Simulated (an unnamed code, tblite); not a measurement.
# CoCl2: which spin state is lowest

Aim: set other spin states of CoCl2 against its quartet, on many levels of theory.

Method: as each input shows; program: unnamed code, Gaussian basis.

Plan: doublet, relaxed (GFN1-xTB, GFN2-xTB, PBE0-D4/def2-TZVP, PBE-D4/def2-TZVP, r2SCAN-D4/def2-TZVP, PBE-QIDH/def2-TZVP, BHLYP-D4/def2-TZVP, ωB97M-V/def2-TZVP, BLYP-D4/def2-TZVP, CAM-B3LYP-D4/def2-TZVP, HF/def2-TZVP, HSE06-D4/def2-TZVP, B2PLYP/def2-TZVP, r2SCAN0-D4/def2-TZVP, LDA/def2-TZVP, B3LYP-D4/def2-TZVP, B97M-V/def2-TZVP, LC-ωPBE/def2-TZVP, ωB97X-V/def2-TZVP, revPBE-D4/def2-TZVP, r2SCANh-D4/def2-TZVP, PBE+5HF/def2-TZVP, PBE+10HF/def2-TZVP, PBE+15HF/def2-TZVP, PBE+35HF/def2-TZVP, PBE+50HF/def2-TZVP, HF/6-31G, B3LYP-D4/6-31G, CCSD(T)/def2-TZVPP, MP2/def2-TZVP, RPA/def2-TZVP, MP2/def2-QZVPP); the quartet's energies come from earlier runs.

## 1. The geometry

The quartet was relaxed beforehand with PBE0-D4/def2-TZVP.

3 atoms, charge 0, spin multiplicity 4.

Atoms are counted from 1 here; the program's logs count them from 0.

Bond lengths: Co1–Cl2 2.089 Å, Co1–Cl3 2.089 Å. Angles: Cl2–Co1–Cl3 180.0°.

Formally the metal is d7. No spin-orbit coupling is included.

## 2. Relaxing the doublet

in.yaml reads:

```yaml
crystal:
  periodic: [false, false, false]
  atoms:
    - {symbol: Co, position_ang: [0.000056, 0.000035, -0.000002]}
    - {symbol: Cl, position_ang: [-0.015993, -0.020064, 2.088686]}
    - {symbol: Cl, position_ang: [0.015928, 0.020030, -2.088693]}
basis:
  gaussian: {orbitals: def2-TZVP}
magnetization: {spin_polarized: true, initial_magnetization: 1}
hamiltonian: {xc: pbe0, dispersion: d4}
scf: {lower_state_search: "off"}
output: {orbitals: {seedname: orbitals}}
relax: {f_tol: 0.02, max_steps: 100}
```

Command:

```sh
dft run in.yaml --threads 2 --pin off --events-out ev --progress --plain --max-ram 4352MiB
```

Log, shortened:

```text
Functional definition: PBE0
  name "PBE0"
  cite "Adamo & Barone, J. Chem. Phys. 110, 6158 (1999) doi:10.1063/1.478522"
  cite "Perdew, Burke & Ernzerhof, Phys. Rev. Lett. 77, 3865 (1996) doi:10.1103/PhysRevLett.77.3865"
  parent pbe
[...]
969 factors; integrals over basis functions are off by at most 4.2e-4 eV
[...]
mean field -62660.66524830 eV, -2302.7369749506 hartree, gradient 2.4e-6 eV, S^2 1.756498; 0 other end points of the search recorded, 0 dependent functions left out
[...]
reference -62660.66527638 eV, -2302.7369759826 hartree; 31, 30 occupied and 88, 89 virtual orbitals, 969 factors
[...]
relax step   3: F+E_penalty+E_count = -62660.72522319 eV  Δ(F+E_penalty+E_count) = -5.136e-5 eV  max|allowed force component| = 7.015e-4 eV/Å  Δτ_max = 0.0018 Å  (22 SCF iters, accepted)
Total energy: -62660.72525128 eV, -2302.7391800195 hartree
Atom 0 at     0.000025     0.000017    -0.000002 Å, force    -0.000036    -0.000021    -0.000000 eV/Å
Atom 1 at    -0.015907    -0.019967     2.079491 Å, force     0.000013     0.000004     0.000701 eV/Å
Atom 2 at     0.015873     0.019951    -2.079498 Å, force     0.000023     0.000017    -0.000701 eV/Å
Dipole moment:     0.000022     0.000013     0.000000 e Å
Checks for a lower state left out: stability, starts, cluster_reference, orbital_swaps, neighbouring_geometries, increment
```

Run time: 10 s. Hardware: 2 threads of Intel Xeon Platinum 8559C, shared host.

Step by step:

| step | energy from step 1 (eV) | largest force component (eV/Å) |
| --- | --- | --- |
| 1 | 0.0000 | 0.1447 |
| 2 | -0.0013 | 0.0287 |
| 3 | -0.0013 | 0.0007 |

Close pairs (by a distance rule), those that changed most:

| bond | before (Å) | after (Å) | change (Å) |
| --- | --- | --- | --- |
| Co1–Cl2 | 2.089 | 2.080 | -0.009 |
| Co1–Cl3 | 2.089 | 2.080 | -0.009 |

## 3. Doublet, GFN1-xTB

Tight binding, by tblite at 300 K electronic temperature and without a spin-polarisation term:

```python
tblite.interface.Calculator('GFN1-xTB', numbers, positions, charge=0, uhf=1).singlepoint()
```

Energy -326.5495 eV.

## 4. Doublet, GFN2-xTB

Tight binding, by tblite at 300 K electronic temperature and without a spin-polarisation term:

```python
tblite.interface.Calculator('GFN2-xTB', numbers, positions, charge=0, uhf=1).singlepoint()
```

Energy -346.8514 eV.

## 5. Doublet, PBE0-D4/def2-TZVP

start.molden holds the orbitals of an earlier run on this state, given as this run's starting guess.

in.yaml reads:

```yaml
crystal:
  periodic: [false, false, false]
  atoms:
    - {symbol: Co, position_ang: [0.000025, 0.000017, -0.000002]}
    - {symbol: Cl, position_ang: [-0.015907, -0.019967, 2.079491]}
    - {symbol: Cl, position_ang: [0.015873, 0.019951, -2.079498]}
basis:
  gaussian: {orbitals: def2-TZVP, initial_orbitals: start.molden}
magnetization: {spin_polarized: true, initial_magnetization: 1}
hamiltonian: {xc: pbe0, dispersion: d4}
output: {orbitals: {seedname: orbitals}}
```

The command is unchanged.

Log, shortened:

```text
Functional definition: PBE0
  name "PBE0"
  cite "Adamo & Barone, J. Chem. Phys. 110, 6158 (1999) doi:10.1063/1.478522"
  cite "Perdew, Burke & Ernzerhof, Phys. Rev. Lett. 77, 3865 (1996) doi:10.1103/PhysRevLett.77.3865"
  parent pbe
[...]
863 factors; integrals over basis functions are off by at most 9.3e-4 eV
[...]
mean field -62660.66634322 eV, -2302.7370151882 hartree, gradient 5.4e-6 eV, S^2 1.756550; 11 other end points of the search recorded, 0 dependent functions left out
reference -62660.66637131 eV, -2302.7370162204 hartree; 31, 30 occupied and 88, 89 virtual orbitals, 863 factors
Total energy: -62660.72522960 eV, -2302.7391792229 hartree
```

It took 64 s on 2 threads of Intel Xeon Platinum 8559C, shared host.

From the report: HOMO -8.91 eV, LUMO -5.27 eV (over both spins); ⟨S²⟩ 1.757 (pure: 0.75). Doubts: spin contamination.

## 6. Doublet, PBE-D4/def2-TZVP

in.yaml: that of step 5 with these lines changed.

```diff
@@ -9,3 +9,4 @@
 magnetization: {spin_polarized: true, initial_magnetization: 1}
-hamiltonian: {xc: pbe0, dispersion: d4}
+hamiltonian: {xc: pbe, dispersion: d4}
+scf: {omitted_lower_state_checks: [starts]}
 output: {orbitals: {seedname: orbitals}}
```

Launched as before.

Log, shortened:

```text
Functional definition: PBE
  name "PBE"
  cite "Perdew, Burke & Ernzerhof, Phys. Rev. Lett. 77, 3865 (1996) doi:10.1103/PhysRevLett.77.3865"
  parent pbe
[...]
966 factors; their error is unknown
[...]
mean field -62658.92639081 eV, -2302.6730731165 hartree, gradient 1.6e-6 eV, S^2 1.656561; 1 other end points of the search recorded, 0 dependent functions left out
reference -62658.92642954 eV, -2302.6730745398 hartree; 31, 30 occupied and 88, 89 virtual orbitals, 966 factors
Total energy: -62658.99496129 eV, -2302.6755930353 hartree
Checks for a lower state left out: starts
```

Run time: 11 s. Hardware: 2 threads of Intel Xeon Platinum 8559C, shared host.

HOMO -6.59 eV, LUMO -6.49 eV (over both spins); ⟨S²⟩ 1.657 (pure: 0.75); the next solution that the search met lies 0.013 eV higher. Doubts: spin contamination.

## 7. Doublet, r2SCAN-D4/def2-TZVP

in.yaml: that of step 6 with these lines changed.

```diff
@@ -9,3 +9,3 @@
 magnetization: {spin_polarized: true, initial_magnetization: 1}
-hamiltonian: {xc: pbe, dispersion: d4}
+hamiltonian: {xc: r2scan, dispersion: d4}
 scf: {omitted_lower_state_checks: [starts]}
```

The command is unchanged.

Log, shortened:

```text
Functional definition: r2SCAN
  name "r2SCAN"
  cite "Furness, Kaplan, Ning, Perdew & Sun, J. Phys. Chem. Lett. 11, 8208 (2020) doi:10.1021/acs.jpclett.0c02405"
  cite "Furness, Kaplan, Ning, Perdew & Sun, J. Phys. Chem. Lett. 11, 9248 (2020) doi:10.1021/acs.jpclett.0c03077"
  parent r2scan
[...]
966 factors; their error is unknown
[...]
mean field -62673.53951238 eV, -2303.2100954292 hartree, gradient 5.3e-6 eV, S^2 1.755254; 1 other end points of the search recorded, 0 dependent functions left out
reference -62673.53952534 eV, -2303.2100959053 hartree; 31, 30 occupied and 88, 89 virtual orbitals, 966 factors
Total energy: -62673.55452874 eV, -2303.2106472701 hartree
Checks for a lower state left out: starts
```

It took 22 s on 2 threads of Intel Xeon Platinum 8559C, shared host.

HOMO -7.09 eV, LUMO -6.43 eV (over both spins); ⟨S²⟩ 1.755 (pure: 0.75). Doubts: spin contamination.

## 8. Doublet, PBE-QIDH/def2-TZVP

in.yaml: that of step 7 with these lines changed.

```diff
@@ -9,4 +9,3 @@
 magnetization: {spin_polarized: true, initial_magnetization: 1}
-hamiltonian: {xc: r2scan, dispersion: d4}
+hamiltonian: {xc: {name: PBE-QIDH}}
 scf: {omitted_lower_state_checks: [starts]}
-output: {orbitals: {seedname: orbitals}}
```

The command is unchanged.

Log, shortened:

```text
Functional definition: PBE-QIDH
  name "PBE-QIDH"
  cite "Brémond, Sancho-García, Pérez-Jiménez & Adamo, J. Chem. Phys. 141, 031101 (2014) doi:10.1063/1.4890314"
  cite "Perdew, Burke & Ernzerhof, Phys. Rev. Lett. 77, 3865 (1996) doi:10.1103/PhysRevLett.77.3865"
[...]
863 factors; integrals over basis functions are off by at most 9.3e-4 eV
[...]
mean field -62642.21900713 eV, -2302.0590880911 hartree, gradient 2.5e-8 eV, S^2 1.758118; 1 other end points of the search recorded, 0 dependent functions left out
15 core orbitals not correlated: weight in the atoms' cores, before any rotation towards them, 1.000 or more for the frozen orbitals, at most 0.000 for the correlated occupied ones
reference -62642.21901750 eV, -2302.0590884721 hartree; 16, 15 occupied and 88, 89 virtual orbitals, 863 factors
second order -26.10615927 eV of doubles, -0.00000000 eV of singles
Total energy: -62650.92107059 eV, -2302.3788830248 hartree
Checks for a lower state left out: starts
```

Run time: 43 s. Hardware: 2 threads of Intel Xeon Platinum 8559C, shared host.

⟨S²⟩ 1.758 (pure: 0.75); the next solution that the search met lies 0.183 eV higher. Doubts: spin contamination.

## 9. Doublet, BHLYP-D4/def2-TZVP

in.yaml: that of step 8 with these lines changed.

```diff
@@ -9,3 +9,4 @@
 magnetization: {spin_polarized: true, initial_magnetization: 1}
-hamiltonian: {xc: {name: PBE-QIDH}}
+hamiltonian: {xc: {name: BHLYP}, dispersion: d4}
 scf: {omitted_lower_state_checks: [starts]}
+output: {orbitals: {seedname: orbitals}}
```

Launched as before.

Log, shortened:

```text
Functional definition: BHLYP
  name "BHLYP"
  cite "Becke, J. Chem. Phys. 98, 1372 (1993) doi:10.1063/1.464304"
  cite "Becke, Phys. Rev. A 38, 3098 (1988) doi:10.1103/PhysRevA.38.3098"
  cite "Lee, Yang & Parr, Phys. Rev. B 37, 785 (1988) doi:10.1103/PhysRevB.37.785"
[...]
863 factors; integrals over basis functions are off by at most 9.3e-4 eV
[...]
mean field -62674.06734610 eV, -2303.2294929605 hartree, gradient 5.0e-6 eV, S^2 1.757297; 1 other end points of the search recorded, 0 dependent functions left out
reference -62674.06750209 eV, -2303.2294986932 hartree; 31, 30 occupied and 88, 89 virtual orbitals, 863 factors
Total energy: -62674.17558915 eV, -2303.2334708193 hartree
Checks for a lower state left out: starts
```

Wall time 18 s (2 threads of Intel Xeon Platinum 8559C, shared host).

HOMO -10.14 eV, LUMO -3.57 eV (over both spins); ⟨S²⟩ 1.757 (pure: 0.75); the next solution that the search met lies 0.106 eV higher. Doubts: spin contamination.

## 10. Doublet, ωB97M-V/def2-TZVP

in.yaml: that of step 9 with these lines changed.

```diff
@@ -9,3 +9,3 @@
 magnetization: {spin_polarized: true, initial_magnetization: 1}
-hamiltonian: {xc: {name: BHLYP}, dispersion: d4}
+hamiltonian: {xc: {name: wB97M-V}}
 scf: {omitted_lower_state_checks: [starts]}
```

The command is unchanged.

Log, shortened:

```text
Functional definition: wB97M-V
  name "wB97M-V"
  cite "Mardirossian & Head-Gordon, J. Chem. Phys. 144, 214110 (2016) doi:10.1063/1.4952647"
  cite "Becke, J. Chem. Phys. 107, 8554 (1997) doi:10.1063/1.475007"
  cite "Vydrov & Van Voorhis, J. Chem. Phys. 133, 244103 (2010) doi:10.1063/1.3521275"
  # Of w^i u^j: cxij and so on, Table III.
[...]
  gx(w, u) = 1 - cx + cx01*u + cx10*w
[...]
863 factors; integrals over basis functions are off by at most 9.3e-4 eV
153 factors; integrals over basis functions are off by at most 6.0e-5 eV
[...]
mean field -62671.72209967 eV, -2303.1433067441 hartree, gradient 7.2e-6 eV, S^2 1.705268; 1 other end points of the search recorded, 0 dependent functions left out
reference -62671.72214053 eV, -2303.1433082455 hartree; 31, 30 occupied and 88, 89 virtual orbitals, 863 factors
Total energy: -62671.72214053 eV, -2303.1433082455 hartree
Checks for a lower state left out: starts
```

Wall time 91 s (2 threads of Intel Xeon Platinum 8559C, shared host); peak memory 0.61 GiB.

Report: HOMO -11.15 eV, LUMO -3.00 eV (over both spins); ⟨S²⟩ 1.705 (pure: 0.75); the next solution that the search met lies 0.017 eV higher. Doubts: spin contamination.

## 11. Doublet, BLYP-D4/def2-TZVP

in.yaml: that of step 10 with these lines changed.

```diff
@@ -9,3 +9,3 @@
 magnetization: {spin_polarized: true, initial_magnetization: 1}
-hamiltonian: {xc: {name: wB97M-V}}
+hamiltonian: {xc: {name: BLYP}, dispersion: d4}
 scf: {omitted_lower_state_checks: [starts]}
```

The command is unchanged.

Log, shortened:

```text
Functional definition: BLYP
  name "BLYP"
  cite "Becke, Phys. Rev. A 38, 3098 (1988) doi:10.1103/PhysRevA.38.3098"
  cite "Lee, Yang & Parr, Phys. Rev. B 37, 785 (1988) doi:10.1103/PhysRevB.37.785"
[...]
966 factors; their error is unknown
[...]
mean field -62677.70375990 eV, -2303.3631287029 hartree, gradient 5.0e-6 eV, S^2 1.634795; 1 other end points of the search recorded, 0 dependent functions left out
reference -62677.70407261 eV, -2303.3631401946 hartree; 31, 30 occupied and 88, 89 virtual orbitals, 966 factors
Total energy: -62677.84817300 eV, -2303.3684357862 hartree
Checks for a lower state left out: starts
```

Run time: 10 s. Hardware: 2 threads of Intel Xeon Platinum 8559C, shared host.

From the report: HOMO -6.54 eV, LUMO -6.31 eV (over both spins); ⟨S²⟩ 1.635 (pure: 0.75); the next solution that the search met lies 0.030 eV higher. Doubts: spin contamination.

## 12. Doublet, CAM-B3LYP-D4/def2-TZVP

in.yaml: that of step 11 with these lines changed.

```diff
@@ -9,3 +9,3 @@
 magnetization: {spin_polarized: true, initial_magnetization: 1}
-hamiltonian: {xc: {name: BLYP}, dispersion: d4}
+hamiltonian: {xc: {name: CAM-B3LYP}, dispersion: d4}
 scf: {omitted_lower_state_checks: [starts]}
```

Launched as before.

Log, shortened:

```text
Functional definition: CAM-B3LYP
  name "CAM-B3LYP"
  cite "Yanai, Tew & Handy, Chem. Phys. Lett. 393, 51 (2004) doi:10.1016/j.cplett.2004.06.011"
  cite "Iikura, Tsuneda, Yanai & Hirao, J. Chem. Phys. 115, 3540 (2001) doi:10.1063/1.1383587"
  cite "Becke, Phys. Rev. A 38, 3098 (1988) doi:10.1103/PhysRevA.38.3098"
  cite "Lee, Yang & Parr, Phys. Rev. B 37, 785 (1988) doi:10.1103/PhysRevB.37.785"
[...]
863 factors; integrals over basis functions are off by at most 9.3e-4 eV
164 factors; integrals over basis functions are off by at most 1.4e-4 eV
[...]
mean field -62678.20877787 eV, -2303.3816877708 hartree, gradient 4.5e-6 eV, S^2 1.743601; 1 other end points of the search recorded, 0 dependent functions left out
reference -62678.20889179 eV, -2303.3816919576 hartree; 31, 30 occupied and 88, 89 virtual orbitals, 863 factors
Total energy: -62678.27107903 eV, -2303.3839772964 hartree
Checks for a lower state left out: starts
```

It took 28 s on 2 threads of Intel Xeon Platinum 8559C, shared host.

Report: HOMO -10.32 eV, LUMO -4.16 eV (over both spins); ⟨S²⟩ 1.744 (pure: 0.75). Doubts: spin contamination.

## 13. Doublet, HF/def2-TZVP

in.yaml: that of step 12 with these lines changed.

```diff
@@ -9,3 +9,3 @@
 magnetization: {spin_polarized: true, initial_magnetization: 1}
-hamiltonian: {xc: {name: CAM-B3LYP}, dispersion: d4}
+hamiltonian: {xc: hf}
 scf: {omitted_lower_state_checks: [starts]}
```

Same command.

Log, shortened:

```text
Functional definition: HF
  name "HF"
  cite "Fock, Z. Phys. 61, 126 (1930) doi:10.1007/BF01340294"
  parent pbe
[...]
863 factors; integrals over basis functions are off by at most 9.3e-4 eV
[...]
mean field -62599.67939005 eV, -2300.4957859976 hartree, gradient 5.6e-6 eV, S^2 1.759221; 1 other end points of the search recorded, 0 dependent functions left out
reference -62599.67939005 eV, -2300.4957859976 hartree; 31, 30 occupied and 88, 89 virtual orbitals, 863 factors
Total energy: -62599.67939005 eV, -2300.4957859976 hartree
Checks for a lower state left out: starts
```

Run time: 9 s. Hardware: 2 threads of Intel Xeon Platinum 8559C, shared host.

Report: HOMO -12.20 eV, LUMO 0.14 eV (over both spins); ⟨S²⟩ 1.759 (pure: 0.75); the next solution that the search met lies 0.207 eV higher. Doubts: spin contamination.

(Part 1 of 3 ends here.)
